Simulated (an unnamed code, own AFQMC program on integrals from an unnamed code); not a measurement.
# SiHS₂+ (triplet): AFQMC on the coupled-cluster ladder, cc-pVDZ, part 2 of 2

unnamed code, Gaussian basis, and an in-house AFQMC program on its integrals; all values are calculated; cc-pVDZ, frozen cores.

### 12 Phaseless AFQMC, single-determinant trial on UHF

It reads the integrals that the CCSD(T) run on this determinant wrote.

Run with:

```console
$ afqmc ham --method phaseless --trial hf --walkers 4000 --populations 20 --least-time 40 --time-step 0.005 --steps-per-block 20 --equilibration-blocks 112 --max-blocks 4000 --target-error 0.0012000000000000001 --factor-cut 1e-05 --start spin_pure --seed 9481 --taylor-order 6
```

The program printed:

```text
orbitals 44  electrons 9 7  factors 340 of 612
reference energy -1084.26241473 Eh
CCSD correlation -0.35234375 Eh in 13 cycles, weight of the determinant in the CISD state 0.7722
energy of the start -1084.267364 Eh
 block  time / (1/Eh)  mean weight  energy / Eh
     1     0.100  1.0008  -1084.330215
     2     0.200  1.0019  -1084.380885
     3     0.300  1.0024  -1084.422946
     4     0.400  1.0018  -1084.457567
     5     0.500  1.0023  -1084.484793
     6     0.600  1.0014  -1084.507573
     7     0.700  1.0014  -1084.527772
     8     0.800  1.0012  -1084.543815
     9     0.900  1.0009  -1084.554537
    10     1.000  1.0007  -1084.566143
    13     1.300  1.0006  -1084.589311
    17     1.700  1.0002  -1084.612661
    21     2.100  0.9999  -1084.619373
    25     2.500  1.0000  -1084.624280
    29     2.900  1.0002  -1084.630360
    33     3.300  1.0002  -1084.630262
    37     3.700  1.0001  -1084.631221
    41     4.100  0.9998  -1084.633702
    45     4.500  1.0003  -1084.626531
    49     4.900  1.0000  -1084.629651
    53     5.300  1.0001  -1084.628463
    57     5.700  0.9999  -1084.626359
    61     6.100  0.9999  -1084.621681
    65     6.500  0.9998  -1084.624001
    69     6.900  1.0003  -1084.626243
    73     7.300  1.0003  -1084.627501
    77     7.700  0.9996  -1084.631168
    81     8.100  0.9996  -1084.625466
    85     8.500  1.0003  -1084.627609
    89     8.900  1.0001  -1084.621455
    93     9.300  1.0001  -1084.622956
    97     9.700  0.9998  -1084.625916
   101    10.100  0.9998  -1084.622290
   105    10.500  1.0003  -1084.623435
   109    10.900  1.0000  -1084.624220
   113    11.300  1.0001  -1084.622414
   117    11.700  1.0000  -1084.621893
   121    12.100  1.0001  -1084.626461
   125    12.500  0.9995  -1084.623909
   129    12.900  1.0002  -1084.622908
   133    13.300  0.9996  -1084.617863
   137    13.700  1.0002  -1084.618116
   141    14.100  1.0001  -1084.615827
   145    14.500  1.0003  -1084.624388
   149    14.900  1.0004  -1084.626500
   153    15.300  0.9999  -1084.625875
   157    15.700  1.0000  -1084.628011
   161    16.100  1.0001  -1084.630527
   165    16.500  1.0000  -1084.624256
   169    16.900  1.0004  -1084.626212
   173    17.300  0.9999  -1084.622670
   177    17.700  1.0003  -1084.625672
   181    18.100  0.9995  -1084.618563
   185    18.500  0.9999  -1084.620315
error from the spread of 20 populations
energy -1084.623426 +/- 0.001336 Eh
```

Energy -29514.1070 ± 0.0363 eV. Caveats: constraint bias not in the error; other roots.

### 13 CCSD(T) on ROHF

Contents of in.yaml:

```yaml
crystal:
  periodic: [false, false, false]
  atoms:
    - {symbol: Si, position_ang: [0.000000, -0.750640, 0.000000]}
    - {symbol: S, position_ang: [0.000000, 0.363808, -1.649401]}
    - {symbol: S, position_ang: [0.000000, 0.363808, 1.649401]}
    - {symbol: H, position_ang: [0.000000, -2.231198, 0.000000]}
basis:
  gaussian: {orbitals: cc-pVDZ}
total_charge: 1
magnetization: {spin_polarized: false, initial_magnetization: 2}
correlation: {method: ccsd_t, electrons: outside_noble_gas, hamiltonian_folder: ham}
```

Run with:

```console
$ dft run in.yaml --threads 1 --pin off --events-out ev --progress --plain --max-ram 24576MiB --backend cuda --devices 0, --max-vram 18GiB
```

The program printed (excerpt; [...] marks lines left out):

```text
Functional definition: HF
  name "HF"
  cite "Fock, Z. Phys. 61, 126 (1930) doi:10.1007/BF01340294"
  parent pbe
[...]
612 factors; integrals over basis functions are off by at most 1.1e-3 eV
[...]
mean field -29504.92906858 eV, -1084.2861441112 hartree, gradient 4.1e-6 eV, S^2 2.000000; 13 other end points of the search recorded, 0 dependent functions left out
[...]
determinant -29504.92906858 eV, -1084.2861441112 hartree, with singles and doubles -29514.01599395 eV, -1084.6200824591 hartree
determinant -29503.71741452 eV, -1084.2416166457 hartree, with singles and doubles -29512.58937726 eV, -1084.5676552626 hartree
determinant -29503.37037550 eV, -1084.2288631968 hartree, with singles and doubles -29513.80898625 eV, -1084.6124750663 hartree
determinant -29502.02136764 eV, -1084.1792880726 hartree, with singles and doubles -29512.69852443 eV, -1084.5716663471 hartree
determinant -29501.58486590 eV, -1084.1632469293 hartree, with singles and doubles -29512.19549088 eV, -1084.5531802052 hartree
determinant -29504.92906858 eV, -1084.2861441112 hartree, with singles and doubles -29514.01770278 eV, -1084.6201452575 hartree
determinant -29503.37037550 eV, -1084.2288631968 hartree, with singles and doubles -29513.80983973 eV, -1084.6125064311 hartree
15 core orbitals not correlated: weight in the atoms' cores, before any rotation towards them, 1.000 or more for the frozen orbitals, at most 0.000 for the correlated occupied ones
reference -29503.37037550 eV, -1084.2288631968 hartree; 9, 7 occupied and 35, 37 virtual orbitals, 612 factors
second order -9.59753532 eV of doubles, -0.32020674 eV of singles
cycle   1  -9.86991623 eV  change    -1.1e0 eV  update   9.1e-2
[...]
cycle  13  -10.43947000 eV  change   -4.3e-6 eV  update   4.7e-6
perturbative correction -0.56513701 eV, -0.0207684019 hartree
WARN: these amplitudes may be one of several solutions (largest doubles amplitude 0.18, level shift 3.09 eV)
Total energy: -29514.37498250 eV, -1084.6332750449 hartree
```

It took 26 s on 1 × NVIDIA H100 80GB HBM3 with 1 thread of AMD EPYC 7R13 (Zen 3), shared host; peak host memory 1.6 GiB.

From the report: correlation -11.0046 eV; T1 0.031; largest double amplitude 0.18. The report flags that the cluster equations may have other roots.

This run also writes the integrals to the folder ham.

### 14 CCSDT(Q) on ROHF

in.yaml, as its differences from that of step 13:

```diff
@@ -11,2 +11,2 @@
 magnetization: {spin_polarized: false, initial_magnetization: 2}
-correlation: {method: ccsd_t, electrons: outside_noble_gas, hamiltonian_folder: ham}
+correlation: {method: ccsdt_q, electrons: outside_noble_gas}
```

Launched as before.

The program printed (excerpt; [...] marks lines left out):

```text
Functional definition: HF
  name "HF"
  cite "Fock, Z. Phys. 61, 126 (1930) doi:10.1007/BF01340294"
  parent pbe
[...]
1152 factors; integrals over basis functions are off by at most 2.4e-7 eV
[...]
mean field -29504.92919413 eV, -1084.2861487250 hartree, gradient 3.5e-6 eV, S^2 2.000000; 13 other end points of the search recorded, 0 dependent functions left out
[...]
determinant -29504.92919413 eV, -1084.2861487250 hartree, with singles and doubles -29514.01612352 eV, -1084.6200872208 hartree
determinant -29503.71754950 eV, -1084.2416216061 hartree, with singles and doubles -29512.58952262 eV, -1084.5676606046 hartree
determinant -29503.37051378 eV, -1084.2288682785 hartree, with singles and doubles -29513.80912011 eV, -1084.6124799855 hartree
determinant -29502.02148731 eV, -1084.1792924704 hartree, with singles and doubles -29512.69865045 eV, -1084.5716709785 hartree
determinant -29501.58499000 eV, -1084.1632514899 hartree, with singles and doubles -29512.19562101 eV, -1084.5531849875 hartree
determinant -29504.92919413 eV, -1084.2861487250 hartree, with singles and doubles -29514.01783214 eV, -1084.6201500114 hartree
determinant -29503.37051378 eV, -1084.2288682785 hartree, with singles and doubles -29513.80997406 eV, -1084.6125113678 hartree
15 core orbitals not correlated: weight in the atoms' cores, before any rotation towards them, 1.000 or more for the frozen orbitals, at most 0.000 for the correlated occupied ones
reference -29503.37051378 eV, -1084.2288682785 hartree; 9, 7 occupied and 35, 37 virtual orbitals, 1152 factors
second order -9.59754797 eV of doubles, -0.32020627 eV of singles
cycle   1  -9.86991964 eV  change    -1.1e0 eV  update   1.1e-1
[...]
cycle  21  -11.05645049 eV  change    1.4e-7 eV  update   4.3e-7
perturbative correction -0.08464340 eV, -0.0031105874 hartree
WARN: these amplitudes may be one of several solutions (largest doubles amplitude 0.29, level shift 3.09 eV)
Total energy: -29514.51160766 eV, -1084.6382959271 hartree
```

Wall time 51 s (1 × NVIDIA H100 80GB HBM3 with 1 thread of AMD EPYC 7R13 (Zen 3), shared host); peak host memory 1.6 GiB.

From the report: correlation -11.1411 eV; T1 0.029; largest double amplitude 0.29. The report flags that the cluster equations may have other roots.

### 15 All levels side by side

On the UHF determinant, counted from CCSDT(Q) (a yardstick, not exact):

```csv
level,energy (eV),from CCSDT(Q) (kJ/mol),statistical error (kJ/mol)
HF,-29504.2834,+987.1,
MP2,-29512.5782,+186.8,
CCSD,-29513.8711,+62.0,
CCSD(T),-29514.3629,+14.6,
CCSDT(Q),-29514.5138,0.0,
"Phaseless AFQMC, CISD trial, step 0.005, 4000 walkers",-29514.3646,+14.4,0.8
"Phaseless AFQMC, single-determinant trial, step 0.005, 4000 walkers",-29514.1070,+39.3,3.5
```

The functionals' totals stand on their own zeros and serve differences with other points: PBE -29542.145 eV; r2SCAN -29553.126 eV; PBE0 -29544.365 eV; B3LYP -29556.629 eV; wB97M-V -29553.502 eV; B2PLYP -29544.285 eV.

### 16 Results

What follows sums up all 2 parts.

| quantity | value |
| --- | --- |
| CCSD(T) on UHF from CCSDT(Q) | +14.6 kJ/mol |
| Phaseless AFQMC, CISD trial on UHF from CCSDT(Q) | +14.4 ± 0.8 kJ/mol |
| Phaseless AFQMC, single-determinant trial on UHF from CCSDT(Q) | +39.3 ± 3.5 kJ/mol |

What this shows: On UHF the phaseless walk with the CISD trial lies +14.4 kJ/mol from CCSDT(Q), 18 times its error bar. A single-determinant trial moves the result by +24.9 kJ/mol. Error bars are statistical and leave out the constraint, the time step and what remains of the start.
